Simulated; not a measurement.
## Relaxing TiI3

Theory: DFT PBE, scalar-relativistic, plane waves, PAW.

The start is a database structure of TiI3, space group C2/c (No. 15).

Input of the last, converged step (default PAW datasets):

```yaml
crystal:
  lattice:
    - [6.8155538187, -3.9362921883, -0.0021108474]
    - [6.8155538187, 3.9362921883, -0.0021108474]
    - [-0.0184249845, 0.0, 6.5118583337]
  atoms:
    - { symbol: Ti, position: [0.0, 0.0, 0.5], spin: 0.46 }
    - { symbol: Ti, position: [0.0, 0.0, 0.0], spin: 0.46 }
    - { symbol: I, position: [0.9996728258, 0.2890254328, 0.7493648168] }
    - { symbol: I, position: [0.711120442, 0.288879558, 0.25] }
    - { symbol: I, position: [0.2890254328, 0.9996728258, 0.2493648168] }
    - { symbol: I, position: [0.7109745672, 0.0003271742, 0.7506351832] }
    - { symbol: I, position: [0.288879558, 0.711120442, 0.75] }
    - { symbol: I, position: [0.0003271742, 0.7109745672, 0.2506351832] }
basis:
  ecutwfc: 420
kpoints:
  mp_grid: { grid: [6, 6, 6] }
hamiltonian:
  xc: pbe
scf:
  occupations: { method: gaussian, width: 0.1 }
output:
  forces: true
  stress: true
  eigenvalues: true
  populations: true
magnetization:
  spin_polarized: true
relax:
  adjacent_minimum: "off"
  f_tol: 0.01
  max_steps: 80
  cell: { stress_tol: 0.05 }
```

Launched as:

```bash
dft run input.yaml --threads 4 --pin off --max-ram 10240MiB --backend cpu --events-out ev --progress --plain --runs-dir out
```

It took 4.9 min on 4 threads of Arm Neoverse V1, on a shared host, peak memory 2.5 GiB.

The program printed at the end:

```
--- Stress (GPa, compression-positive) ---
        0.030981       0.000000       0.000949
        0.000000       0.025180       0.000000
        0.000949       0.000000       0.011738
  P = ⅓ Tr σ = 0.0226 GPa (0.226 kbar)
  k-point 0 ↑: bands = ["-53.2883", "-53.2784", "-40.3963", "-40.3957", "-40.3918", "-40.3917", "-40.3853", "-40.3849", "-40.3846", "-40.3844", "-40.3807", "-40.3806", "-40.3802", "-40.3799", "-40.3378", "-40.3378", "-40.3255", "-40.3254", "-40.3249", "-40.3248", "-40.3166", "-40.3166", "-40.3070", "-40.3068", "-40.3050", "-40.3049", "-40.3042", "-40.3041", "-40.2945", "-40.2944", "-40.2943", "-40.2943", "-29.6274", "-29.6240", "-29.6083", "-29.6038", "-29.4185", "-29.2950", "-8.6215", "-7.9412", "-7.9312", "-7.8107", "-7.7971", "-7.7899", "-0.2369", "0.0095", "0.9064", "0.9124", "1.1785", "1.5106", "1.5214", "1.7030", "1.7043", "1.8612", "1.8705", "2.0543", "2.0676", "2.1832", "3.1824", "3.1881", "3.3225", "3.6101", "4.0183", "5.0622", "5.0917", "5.2488", "5.2770", "6.0448", "6.0793", "6.1494", "6.7868", "6.8152", "8.3925", "8.7268", "9.3441", "10.5000", "10.9389"]
  k-point 1 ↑: bands = ["-53.2877", "-53.2790", "-40.3963", "-40.3958", "-40.3918", "-40.3917", "-40.3852", "-40.3848", "-40.3847", "-40.3844", "-40.3807", "-40.3806", "-40.3802", "-40.3799", "-40.3378", "-40.3378", "-40.3255", "-40.3254", "-40.3249", "-40.3248", "-40.3166", "-40.3166", "-40.3070", "-40.3068", "-40.3050", "-40.3049", "-40.3043", "-40.3042", "-40.2945", "-40.2944", "-40.2943", "-40.2943", "-29.6265", "-29.6232", "-29.6089", "-29.6047", "-29.4103", "-29.3034", "-8.5744", "-7.9313", "-7.9213", "-7.8740", "-7.8062", "-7.7988", "-0.1668", "0.1514", "0.8555", "0.8607", "1.1069", "1.4041", "1.4069", "1.5041", "1.5167", "2.0060", "2.0160", "2.2440", "2.2862", "2.2974", "3.1382", "3.2234", "3.2409", "3.2440", "4.2990", "5.0396", "5.0708", "5.2380", "5.2663", "5.9839", "6.1548", "6.1854", "6.8005", "6.8281", "8.6820", "8.8125", "9.5862", "10.7056", "11.0035"]
  k-point 2 ↑: bands = ["-53.2859", "-53.2809", "-40.3962", "-40.3959", "-40.3918", "-40.3917", "-40.3851", "-40.3848", "-40.3847", "-40.3846", "-40.3806", "-40.3806", "-40.3802", "-40.3800", "-40.3378", "-40.3378", "-40.3255", "-40.3255", "-40.3248", "-40.3248", "-40.3166", "-40.3166", "-40.3069", "-40.3069", "-40.3048", "-40.3048", "-40.3044", "-40.3043", "-40.2944", "-40.2944", "-40.2943", "-40.2943", "-29.6242", "-29.6217", "-29.6102", "-29.6072", "-29.3880", "-29.3262", "-8.4415", "-8.0398", "-7.9035", "-7.8945", "-7.8315", "-7.8236", "0.0275", "0.4067", "0.7964", "0.8007", "1.0659", "1.0712", "1.0745", "1.5933", "1.6071", "1.9545", "1.9673", "2.3577", "2.4193", "2.7365", "2.7451", "2.9780", "3.3095", "3.3119", "4.6772", "5.0026", "5.0331", "5.1944", "5.2210", "5.5860", "6.4330", "6.4609", "6.8093", "6.8362", "9.1039", "9.2856", "10.0998", "10.4944", "10.4957"]
  k-point 67 ↓: bands = ["-52.8690", "-52.8690", "-40.3972", "-40.3972", "-40.3933", "-40.3933", "-40.3861", "-40.3861", "-40.3860", "-40.3860", "-40.3823", "-40.3823", "-40.3817", "-40.3817", "-40.3392", "-40.3392", "-40.3269", "-40.3269", "-40.3262", "-40.3262", "-40.3177", "-40.3177", "-40.3080", "-40.3080", "-40.3056", "-40.3056", "-40.3055", "-40.3055", "-40.2955", "-40.2955", "-40.2954", "-40.2954", "-29.2799", "-29.2799", "-29.1459", "-29.1459", "-28.9222", "-28.9222", "-8.2045", "-8.2045", "-7.9014", "-7.9014", "-7.8830", "-7.8830", "0.2748", "0.2748", "0.9179", "0.9179", "1.0516", "1.0516", "1.6133", "1.6133", "1.6751", "1.6751", "1.8705", "1.8705", "2.9792", "2.9792", "3.0514", "3.0514", "3.0915", "3.0915", "5.3866", "5.3866", "5.5801", "5.5801", "5.6529", "5.6529", "6.5494", "6.5494", "6.7369", "6.7369", "9.2080", "9.2080", "9.8115", "9.8115", "10.7760"]
--- Relaxed structure (1 steps of the walk, 1 accepted, 1 SCFs on fresh bases) ---
  F+E_penalty+E_count = -50083.27329930 eV   max|allowed force component| = 3.382e-3 eV/Å   (the final SCF, on the basis selected at the relaxed cell)
  cell:  # Å, volume = 349.4001 Å³
    - [6.815554, -3.936292, -0.002111]
    - [6.815554, 3.936292, -0.002111]
    - [-0.018425, 0.0, 6.511858]
  atoms:
    - { symbol: Ti, position: [0.0, 0.0, 0.500000] }
    - { symbol: Ti, position: [0.0, 0.0, 0.0] }
    - { symbol: I, position: [0.999673, 0.289025, 0.749365] }
    - { symbol: I, position: [0.711120, 0.288880, 0.25] }
    - { symbol: I, position: [0.289025, 0.999673, 0.249365] }
    - { symbol: I, position: [0.710975, 0.000327, 0.750635] }
    - { symbol: I, position: [0.288880, 0.711120, 0.750000] }
    - { symbol: I, position: [0.000327, 0.710975, 0.250635] }
--- Löwdin populations: 8 sites ---
  site symbol q [e]    m [muB]
     0     Ti     11.3452     0.4981
     1     Ti     11.3452     0.4981
     2      I     17.1550    -0.0119
     3      I     17.1529    -0.0120
     4      I     17.1550    -0.0119
     5      I     17.1550    -0.0119
     6      I     17.1529    -0.0120
     7      I     17.1550    -0.0119
  spilling = 0.003047 (of n_electrons = 126.000000)
```

Absolute energies hang on the potentials; compare differences alone.

The result has space group P6_3/mcm (No. 193). Ti has 6 I at 2.80 Å and 2 Ti at 3.26 Å; around I lie 2 Ti at 2.80 Å.

Against the elements it lies at -0.81 eV/atom. Energies over the elements count from the elements' standard structures at the same level, with no empirical corrections.

For metals, differences of a few meV/atom aren't resolved. No dispersion correction is applied, so the spacing between layers, chains or molecules is poorly fixed, and with it the volume and density. Spin–orbit coupling is left out.

Symmetry constrained the relaxation, so the result can be a saddle point.